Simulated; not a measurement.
# SiNH3 (triplet): one geometry, many settings at distance N1–H4 along a hydrogen transfer = 0.942 Å

What do other methods and options give for SiNH3 (triplet) at this geometry, and how long do they take?

Program: an electronic-structure code, Gaussian basis. Level of theory: the settings change from run to run. These are calculated values, not measurements.

8 further runs of the same task are left out: 2 for a mislabelled method, 3 that didn't finish, 3 set aside as unsound or not needed.

**1. The geometry**

The geometry derives from fragments relaxed apart (PBE0/def2-TZVP) and kept rigid, so it is no stationary point. A hydrogen atom is moved between rigid fragments.

5 atoms, charge 0, spin multiplicity 3.

Atoms are counted from 1 here; the program's logs count them from 0.

Bond lengths: N1–H2 1.012 Å, N1–H3 1.012 Å, N1–H4 0.942 Å. Angles: H2–N1–H3 107.1°, H2–N1–H4 107.1°, H3–N1–H4 107.1°.

**2. CASSCF(6,4)/def2-SVP**

The input, in.yaml:

```yaml
crystal:
  periodic: [false, false, false]
  atoms:
    - {symbol: N, position_ang: [-1.763883, -0.012635, -0.019666]}
    - {symbol: H, position_ang: [-2.061163, 0.955198, -0.019665]}
    - {symbol: H, position_ang: [-2.061162, -0.414934, 0.860594]}
    - {symbol: H, position_ang: [-0.821883, -0.012635, -0.019666]}
    - {symbol: Si, position_ang: [1.057117, -0.012634, -0.019666]}
basis:
  gaussian: {orbitals: def2-SVP}
magnetization: {spin_polarized: false, initial_magnetization: 2}
correlation: {active_space: {window: {electrons: 6, orbitals: 4}, states: [{multiplicity: 3, weights: [0.5, 1]}]}}
scf: {lower_state_search: off}
output: {forces: true}
```

Command:

```sh
$ dft run in.yaml --threads 1 --pin off --events-out ev --progress --plain --max-ram 2393MiB
```

What it wrote:

```text
Functional definition: HF
  name "HF"
  cite "Fock, Z. Phys. 61, 126 (1930) doi:10.1007/BF01340294"
  parent pbe
  exchange = exact_x
  correlation = 0
these checks for a lower state are left out or cut short: stability, starts, cluster_reference, orbital_swaps, neighbouring_geometries, increment
819 factors; integrals over basis functions are off by at most 2.3e-7 eV
mean field evaluation 1: about -9381.4704 eV, gradient 3.0e1 eV
mean field evaluation 2: about -9381.4708 eV, gradient 3.0e1 eV
mean field evaluation 4: about -9383.9511 eV, gradient 2.2e0 eV
mean field evaluation 8: about -9383.9791 eV, gradient 6.7e-2 eV
mean field evaluation 16: about -9384.4519 eV, gradient 3.1e-2 eV
mean field -9384.45188470 eV, -344.8722457527 hartree, gradient 1.1e-6 eV, S^2 2.000000; 0 other end points of the search recorded, 0 dependent functions left out
reference -9384.45188470 eV, -344.8722457527 hartree; 13, 11 occupied and 34, 36 virtual orbitals, 819 factors
state -9384.39800923 eV, -344.8702658657 hartree
state -9377.97973306 eV, -344.6343985669 hartree
the calculation of the forces begins
Total energy: -9380.11915845 eV, -344.7130209999 hartree
Atom 0 at    -1.763883    -0.012635    -0.019666 Å, force    -4.620637     0.289019     0.449864 eV/Å
Atom 1 at    -2.061163     0.955198    -0.019665 Å, force     0.170656    -0.301673    -0.075744 eV/Å
Atom 2 at    -2.061162    -0.414934     0.860594 Å, force     0.170656     0.056506    -0.305861 eV/Å
Atom 3 at    -0.821883    -0.012635    -0.019666 Å, force     3.394602    -0.078412    -0.122052 eV/Å
Atom 4 at     1.057117    -0.012634    -0.019666 Å, force     0.884724     0.034561     0.053793 eV/Å
Dipole moment:    -0.137743     0.184741     0.287551 e Å
Checks for a lower state left out: stability, starts, cluster_reference, orbital_swaps, neighbouring_geometries, increment
```

It took 1.3 s on 1 thread of Arm Neoverse V1, shared host.

From the report: 16 determinants; active occupations (of the averaged states) 2.00, 1.67, 1.33, 1.00.

**3. CCSD(T) on ROHF/6-31G***

Edit in.yaml of step 2 so:

```diff
@@ -9,6 +9,4 @@
 basis:
-  gaussian: {orbitals: def2-SVP}
+  gaussian: {orbitals: "6-31G*"}
 magnetization: {spin_polarized: false, initial_magnetization: 2}
-correlation: {active_space: {window: {electrons: 6, orbitals: 4}, states: [{multiplicity: 3, weights: [0.5, 1]}]}}
-scf: {lower_state_search: off}
-output: {forces: true}
+correlation: {method: ccsd_t, electrons: all}
```

The command is unchanged.

What it wrote:

```text
Functional definition: HF
  name "HF"
  cite "Fock, Z. Phys. 61, 126 (1930) doi:10.1007/BF01340294"
  parent pbe
  exchange = exact_x
  correlation = 0
397 factors; integrals over basis functions are off by at most 5.4e-4 eV
mean field evaluation 1: about -9384.8639 eV, gradient 2.9e1 eV
mean field evaluation 2: about -9384.8759 eV, gradient 2.9e1 eV
mean field evaluation 4: about -9387.0635 eV, gradient 2.1e0 eV
mean field evaluation 8: about -9387.0885 eV, gradient 1.1e-1 eV
mean field evaluation 16: about -9387.2218 eV, gradient 8.6e-1 eV
mean field evaluation 32: about -9387.0901 eV, gradient 9.0e-2 eV
mean field evaluation 64: about -9387.0864 eV, gradient 2.9e-1 eV
mean field evaluation 96: about -9387.0542 eV, gradient 3.1e-1 eV
mean field evaluation 128: about -9387.0864 eV, gradient 2.9e-1 eV
mean field evaluation 160: about -9387.0869 eV, gradient 2.6e-3 eV
mean field evaluation 192: about -9387.5502 eV, gradient 1.7e-3 eV
mean field evaluation 224: about -9387.5502 eV, gradient 6.2e-4 eV
mean field evaluation 256: about -9387.5502 eV, gradient 8.9e-4 eV
mean field -9387.55023823 eV, -344.9861081449 hartree, gradient 2.2e-6 eV, S^2 2.000000; 13 other end points of the search recorded, 0 dependent functions left out
mean field evaluation 288: about -9387.1771 eV, gradient 1.6e-2 eV
mean field evaluation 320: about -9387.6273 eV, gradient 1.5e0 eV
mean field evaluation 352: about -9384.8019 eV, gradient 2.1e1 eV
determinant -9387.55023823 eV, -344.9861081449 hartree, with singles and doubles -9394.67424825 eV, -345.2479106842 hartree
determinant -9387.08687074 eV, -344.9690797039 hartree, with singles and doubles -9394.27471795 eV, -345.2332282166 hartree
determinant -9387.01963828 eV, -344.9666089562 hartree, with singles and doubles -9394.19876041 eV, -345.2304368286 hartree
determinant -9387.55023823 eV, -344.9861081449 hartree, with singles and doubles -9394.67424378 eV, -345.2479105201 hartree
determinant -9387.08687074 eV, -344.9690797039 hartree, with singles and doubles -9394.27425166 eV, -345.2332110807 hartree
determinant -9387.01963828 eV, -344.9666089562 hartree, with singles and doubles -9394.19847931 eV, -345.2304264982 hartree
reference -9387.55023823 eV, -344.9861081449 hartree; 13, 11 occupied and 27, 29 virtual orbitals, 397 factors
second order -6.25158031 eV of doubles, -0.06205685 eV of singles
cycle   1  -7.12400085 eV  change    4.7e-6 eV  update   2.2e-6
perturbative correction -0.12098298 eV, -0.0044460424 hartree
Total energy: -9394.79522206 eV, -345.2523563898 hartree
```

Run time: 11 s. Hardware: 1 thread of Arm Neoverse V1, shared host.

From the report: correlation -7.2450 eV; T1 0.012; largest double amplitude 0.07.

**4. BCCD on UHF/cc-pVDZ**

Edit in.yaml of step 3 so:

```diff
@@ -9,4 +9,5 @@
 basis:
-  gaussian: {orbitals: "6-31G*"}
-magnetization: {spin_polarized: false, initial_magnetization: 2}
-correlation: {method: ccsd_t, electrons: all}
+  gaussian: {orbitals: cc-pVDZ}
+magnetization: {spin_polarized: true, initial_magnetization: 2}
+correlation: {method: bccd, electrons: outside_noble_gas, diis_vectors: 2}
+output: {forces: true}
```

Launched as before.

What it wrote:

```text
Functional definition: HF
  name "HF"
  cite "Fock, Z. Phys. 61, 126 (1930) doi:10.1007/BF01340294"
  parent pbe
  exchange = exact_x
  correlation = 0
449 factors; integrals over basis functions are off by at most 1.1e-3 eV
mean field evaluation 1: about -9385.3893 eV, gradient 2.2e1 eV
mean field evaluation 2: about -9385.3900 eV, gradient 2.2e1 eV
mean field evaluation 4: about -9387.9428 eV, gradient 2.0e0 eV
mean field evaluation 8: about -9387.9993 eV, gradient 8.4e-2 eV
mean field evaluation 16: about -9388.2156 eV, gradient 4.4e0 eV
mean field evaluation 32: about -9387.9995 eV, gradient 2.1e-2 eV
mean field evaluation 64: about -9388.4693 eV, gradient 2.5e-6 eV
mean field evaluation 96: about -9388.4669 eV, gradient 1.9e-1 eV
mean field evaluation 128: about -9387.9980 eV, gradient 2.9e-1 eV
mean field evaluation 160: about -9388.4690 eV, gradient 5.2e-2 eV
mean field evaluation 192: about -9383.8845 eV, gradient 2.0e-3 eV
mean field evaluation 224: about -9388.4693 eV, gradient 3.9e-3 eV
mean field evaluation 256: about -9383.6953 eV, gradient 5.5e-1 eV
mean field evaluation 288: about -9388.4665 eV, gradient 1.5e-1 eV
mean field evaluation 320: about -9387.9993 eV, gradient 4.3e-4 eV
mean field evaluation 352: about -9383.8845 eV, gradient 7.0e-3 eV
mean field -9388.46928398 eV, -345.0198824531 hartree, gradient 1.7e-6 eV, S^2 2.016871; 13 other end points of the search recorded, 0 dependent functions left out
determinant -9388.46928398 eV, -345.0198824531 hartree, with singles and doubles -9395.83514265 eV, -345.2905727667 hartree
determinant -9387.99934817 eV, -345.0026126308 hartree, with singles and doubles -9395.42974787 eV, -345.2756747832 hartree
determinant -9387.93201349 eV, -345.0001381268 hartree, with singles and doubles -9395.35301927 eV, -345.2728550591 hartree
determinant -9388.46928398 eV, -345.0198824531 hartree, with singles and doubles -9395.83543734 eV, -345.2905835964 hartree
determinant -9387.99934817 eV, -345.0026126308 hartree, with singles and doubles -9395.42913642 eV, -345.2756523130 hartree
determinant -9387.93201349 eV, -345.0001381268 hartree, with singles and doubles -9395.35275340 eV, -345.2728452888 hartree
6 core orbitals not correlated: weight in the atoms' cores, before any rotation towards them, 1.000 or more for the frozen orbitals, at most 0.000 for the correlated occupied ones
reference -9388.46928398 eV, -345.0198824531 hartree; 7, 5 occupied and 34, 36 virtual orbitals, 449 factors
second order -6.45663169 eV of doubles, -0.00000000 eV of singles
cycle   1  -7.35993444 eV  change    6.2e-3 eV  update   3.3e-3
cycle   2  -7.35910929 eV  change    8.3e-4 eV  update   1.3e-3
cycle   3  -7.35817779 eV  change    9.3e-4 eV  update   8.2e-4
cycle   4  -7.35828745 eV  change   -1.1e-4 eV  update   3.9e-4
cycle   5  -7.35838572 eV  change   -9.8e-5 eV  update   1.9e-4
cycle   6  -7.35846148 eV  change   -7.6e-5 eV  update   1.1e-4
cycle   7  -7.35847757 eV  change   -1.6e-5 eV  update   8.4e-5
cycle   8  -7.35849394 eV  change   -1.6e-5 eV  update   6.8e-5
cycle   9  -7.35849187 eV  change    2.1e-6 eV  update   5.7e-5
cycle  10  -7.35849192 eV  change   -5.0e-8 eV  update   5.1e-5
cycle  11  -7.35848868 eV  change    3.2e-6 eV  update   4.6e-5
cycle  12  -7.35848955 eV  change   -8.7e-7 eV  update   4.0e-5
cycle  13  -7.35848744 eV  change    2.1e-6 eV  update   3.3e-5
cycle  14  -7.35848746 eV  change   -2.5e-8 eV  update   2.4e-5
cycle  15  -7.35848475 eV  change    2.7e-6 eV  update   1.6e-5
cycle  16  -7.35848458 eV  change    1.7e-7 eV  update   1.1e-5
cycle  17  -7.35848339 eV  change    1.2e-6 eV  update   8.5e-6
cycle  18  -7.35848328 eV  change    1.0e-7 eV  update   7.3e-6
cycle  19  -7.35848284 eV  change    4.4e-7 eV  update   6.6e-6
cycle  20  -7.35848285 eV  change   -9.6e-9 eV  update   6.1e-6
cycle  21  -7.35848267 eV  change    1.8e-7 eV  update   5.7e-6
cycle  22  -7.35848278 eV  change   -1.1e-7 eV  update   5.4e-6
cycle  23  -7.35848266 eV  change    1.1e-7 eV  update   5.0e-6
cycle  24  -7.35848294 eV  change   -2.8e-7 eV  update   4.5e-6
cycle  25  -7.35848272 eV  change    2.2e-7 eV  update   3.7e-6
cycle  26  -7.35848303 eV  change   -3.1e-7 eV  update   2.9e-6
cycle  27  -7.35848309 eV  change   -6.3e-8 eV  update   2.1e-6
cycle  28  -7.35848328 eV  change   -1.9e-7 eV  update   1.5e-6
cycle  29  -7.35848329 eV  change   -8.5e-9 eV  update   1.2e-6
cycle  30  -7.35848343 eV  change   -1.4e-7 eV  update   9.6e-7
cycle  31  -7.35848341 eV  change    2.4e-8 eV  update   8.6e-7
cycle  32  -7.35848344 eV  change   -3.3e-8 eV  update   8.0e-7
cycle  33  -7.35848339 eV  change    5.2e-8 eV  update   7.6e-7
cycle   1  -7.35848352 eV  update   6.7e-7
cycle   2  -7.35848371 eV  change   -2.0e-7 eV  update   6.3e-7
cycle   3  -7.35848376 eV  change   -4.7e-8 eV  update   5.6e-7
cycle   4  -7.35848370 eV  change    5.6e-8 eV  update   4.1e-7
cycle   5  -7.35848361 eV  change    9.3e-8 eV  update   2.8e-7
cycle   6  -7.35848357 eV  change    4.6e-8 eV  update   2.0e-7
the calculation of the forces begins
Total energy: -9395.82776754 eV, -345.2903017364 hartree
Atom 0 at    -1.763883    -0.012635    -0.019666 Å, force    -4.897328    -0.336402    -0.523610 eV/Å
Atom 1 at    -2.061163     0.955198    -0.019665 Å, force    -0.039662     0.438225     0.080394 eV/Å
Atom 2 at    -2.061162    -0.414934     0.860594 Å, force    -0.039661    -0.109038     0.431990 eV/Å
Atom 3 at    -0.821883    -0.012635    -0.019666 Å, force     3.685441    -0.029314    -0.045630 eV/Å
Atom 4 at     1.057117    -0.012634    -0.019666 Å, force     1.291211     0.036529     0.056856 eV/Å
Dipole moment:    -0.083366     0.167779     0.261150 e Å
```

Wall time 14 s (1 thread of Arm Neoverse V1, shared host).

From the report: ⟨S²⟩ of the determinant 2.017 (pure triplet: 2.00); correlation -7.3585 eV; largest double amplitude 0.07.

**5. HF/def2-SVP**

Edit in.yaml of step 4 so:

```diff
@@ -9,5 +9,6 @@
 basis:
-  gaussian: {orbitals: cc-pVDZ}
-magnetization: {spin_polarized: true, initial_magnetization: 2}
-correlation: {method: bccd, electrons: outside_noble_gas, diis_vectors: 2}
-output: {forces: true}
+  gaussian: {orbitals: def2-SVP}
+magnetization: {spin_polarized: false, initial_magnetization: 2}
+hamiltonian: {xc: hf}
+accuracy: high
+output: {forces: true, orbitals: {seedname: orbitals}}
```

The command is unchanged.

What it wrote:

```text
Functional definition: HF
  name "HF"
  cite "Fock, Z. Phys. 61, 126 (1930) doi:10.1007/BF01340294"
  parent pbe
  exchange = exact_x
  correlation = 0
938 factors; integrals over basis functions are off by at most 3.9e-9 eV
mean field evaluation 1: about -9381.4698 eV, gradient 3.0e1 eV
mean field evaluation 2: about -9381.4705 eV, gradient 3.0e1 eV
mean field evaluation 4: about -9383.9510 eV, gradient 2.2e0 eV
mean field evaluation 8: about -9383.9791 eV, gradient 6.7e-2 eV
mean field evaluation 16: about -9384.4519 eV, gradient 3.3e-2 eV
mean field evaluation 32: about -9384.4312 eV, gradient 3.0e-1 eV
mean field evaluation 64: about -9383.9740 eV, gradient 8.3e-1 eV
mean field evaluation 96: about -9383.9494 eV, gradient 2.2e0 eV
mean field -9384.45188474 eV, -344.8722457544 hartree, gradient 1.7e-8 eV, S^2 2.000000; 6 other end points of the search recorded, 0 dependent functions left out
the calculation of the forces begins
reference -9384.45188474 eV, -344.8722457544 hartree; 13, 11 occupied and 34, 36 virtual orbitals, 938 factors
Total energy: -9384.45188474 eV, -344.8722457544 hartree
Atom 0 at    -1.763883    -0.012635    -0.019666 Å, force    -4.366841     0.245100     0.381505 eV/Å
Atom 1 at    -2.061163     0.955198    -0.019665 Å, force     0.116096    -0.313100    -0.047112 eV/Å
Atom 2 at    -2.061162    -0.414934     0.860594 Å, force     0.116096     0.087297    -0.304352 eV/Å
Atom 3 at    -0.821883    -0.012635    -0.019666 Å, force     2.552594    -0.028191    -0.043882 eV/Å
Atom 4 at     1.057117    -0.012634    -0.019666 Å, force     1.582055     0.008894     0.013842 eV/Å
Dipole moment:    -0.062436     0.181996     0.283278 e Å
```

Wall time 1.5 s (1 thread of Arm Neoverse V1, shared host).

**6. CCSDT on UHF/6-31G**

Edit in.yaml of step 5 so:

```diff
@@ -9,6 +9,5 @@
 basis:
-  gaussian: {orbitals: def2-SVP}
-magnetization: {spin_polarized: false, initial_magnetization: 2}
-hamiltonian: {xc: hf}
+  gaussian: {orbitals: 6-31G, point_charges: [{charge: -1.00, position_ang: [5.649, 0.141, 0.184]}]}
+magnetization: {spin_polarized: true, initial_magnetization: 2}
+correlation: {method: ccsdt, electrons: outside_noble_gas}
 accuracy: high
-output: {forces: true, orbitals: {seedname: orbitals}}
```

Same command.

What it wrote:

```text
Functional definition: HF
  name "HF"
  cite "Fock, Z. Phys. 61, 126 (1930) doi:10.1007/BF01340294"
  parent pbe
  exchange = exact_x
  correlation = 0
643 factors; integrals over basis functions are off by at most 3.3e-9 eV
mean field evaluation 1: about -9384.0019 eV, gradient 2.1e1 eV
mean field evaluation 2: about -9384.0015 eV, gradient 2.1e1 eV
mean field evaluation 4: about -9386.4089 eV, gradient 1.7e0 eV
mean field evaluation 8: about -9386.4667 eV, gradient 2.2e-1 eV
mean field evaluation 16: about -9387.0993 eV, gradient 2.3e-2 eV
mean field evaluation 32: about -9386.4439 eV, gradient 8.2e-2 eV
mean field evaluation 64: about -9387.0365 eV, gradient 6.6e-1 eV
mean field evaluation 96: about -9386.4456 eV, gradient 3.9e-2 eV
mean field evaluation 128: about -9387.0993 eV, gradient 1.9e-2 eV
mean field evaluation 160: about -9387.0992 eV, gradient 2.3e-2 eV
mean field -9387.09935200 eV, -344.9695383814 hartree, gradient 2.7e-8 eV, S^2 2.007477; 13 other end points of the search recorded, 0 dependent functions left out
determinant -9387.09935200 eV, -344.9695383814 hartree, with singles and doubles -9391.27882272 eV, -345.1231310976 hartree
determinant -9386.44495964 eV, -344.9454899060 hartree, with singles and doubles -9390.71250139 eV, -345.1023191725 hartree
determinant -9386.38376830 eV, -344.9432411654 hartree, with singles and doubles -9390.63541336 eV, -345.0994862396 hartree
6 core orbitals not correlated: weight in the atoms' cores, before any rotation towards them, 1.000 or more for the frozen orbitals, at most 0.000 for the correlated occupied ones
reference -9387.09935200 eV, -344.9695383814 hartree; 7, 5 occupied and 15, 17 virtual orbitals, 643 factors
second order -3.61080877 eV of doubles, -0.00000000 eV of singles
cycle   1  -3.95575946 eV  change   -3.4e-1 eV  update   5.8e-2
cycle   2  -4.19865094 eV  change   -2.4e-1 eV  update   2.4e-2
cycle   3  -4.24195015 eV  change   -4.3e-2 eV  update   1.0e-2
cycle   4  -4.23977739 eV  change    2.2e-3 eV  update   3.7e-3
cycle   5  -4.23921910 eV  change    5.6e-4 eV  update   2.4e-3
cycle   6  -4.23999674 eV  change   -7.8e-4 eV  update   1.4e-3
cycle   7  -4.24024005 eV  change   -2.4e-4 eV  update   9.2e-4
cycle   8  -4.24023245 eV  change    7.6e-6 eV  update   4.8e-4
cycle   9  -4.24035026 eV  change   -1.2e-4 eV  update   2.8e-4
cycle  10  -4.24032134 eV  change    2.9e-5 eV  update   1.4e-4
cycle  11  -4.24033102 eV  change   -9.7e-6 eV  update   7.9e-5
cycle  12  -4.24035071 eV  change   -2.0e-5 eV  update   5.3e-5
cycle  13  -4.24035439 eV  change   -3.7e-6 eV  update   4.1e-5
cycle  14  -4.24036803 eV  change   -1.4e-5 eV  update   3.5e-5
cycle  15  -4.24037359 eV  change   -5.6e-6 eV  update   2.9e-5
cycle  16  -4.24036984 eV  change    3.8e-6 eV  update   2.1e-5
cycle  17  -4.24036661 eV  change    3.2e-6 eV  update   1.3e-5
cycle  18  -4.24036386 eV  change    2.7e-6 eV  update   7.2e-6
cycle  19  -4.24036323 eV  change    6.4e-7 eV  update   4.6e-6
cycle  20  -4.24036426 eV  change   -1.0e-6 eV  update   3.0e-6
cycle  21  -4.24036530 eV  change   -1.0e-6 eV  update   2.1e-6
cycle  22  -4.24036584 eV  change   -5.4e-7 eV  update   1.4e-6
cycle  23  -4.24036580 eV  change    3.7e-8 eV  update   8.6e-7
cycle  24  -4.24036564 eV  change    1.6e-7 eV  update   5.3e-7
cycle  25  -4.24036560 eV  change    4.1e-8 eV  update   3.5e-7
cycle  26  -4.24036562 eV  change   -2.0e-8 eV  update   2.5e-7
cycle  27  -4.24036569 eV  change   -7.4e-8 eV  update   2.0e-7
cycle  28  -4.24036576 eV  change   -6.4e-8 eV  update   1.7e-7
cycle  29  -4.24036576 eV  change   7.3e-10 eV  update   1.4e-7
cycle  30  -4.24036570 eV  change    5.4e-8 eV  update   1.2e-7
cycle  31  -4.24036571 eV  change   -1.1e-8 eV  update   9.2e-8
cycle  32  -4.24036571 eV  change    2.2e-9 eV  update   6.9e-8
cycle  33  -4.24036571 eV  change   -2.9e-9 eV  update   5.0e-8
cycle  34  -4.24036573 eV  change   -1.2e-8 eV  update   3.3e-8
cycle  35  -4.24036571 eV  change    1.0e-8 eV  update   2.2e-8
cycle  36  -4.24036571 eV  change    7.5e-9 eV  update   2.1e-8
cycle  37  -4.24036570 eV  change    3.0e-9 eV  update   1.3e-8
cycle  38  -4.24036570 eV  change   2.4e-10 eV  update   9.6e-9
cycle  39  -4.24036571 eV  change  -9.5e-10 eV  update   7.4e-9
cycle  40  -4.24036571 eV  change   -1.1e-9 eV  update   5.7e-9
cycle  41  -4.24036571 eV  change  -6.1e-10 eV  update   4.2e-9
cycle  42  -4.24036571 eV  change  -8.2e-10 eV  update   3.3e-9
cycle  43  -4.24036571 eV  change  -1.0e-10 eV  update   2.4e-9
cycle  44  -4.24036571 eV  change   5.6e-10 eV  update   1.6e-9
cycle  45  -4.24036571 eV  change   5.7e-10 eV  update  9.8e-10
Total energy: -9391.33971770 eV, -345.1253689469 hartree
```

It took 9 s on 1 thread of Arm Neoverse V1, shared host.

From the report: ⟨S²⟩ of the determinant 2.007 (pure triplet: 2.00); correlation -4.2404 eV; T1 0.009; largest double amplitude 0.09.

(Part 1 of 2 ends here.)
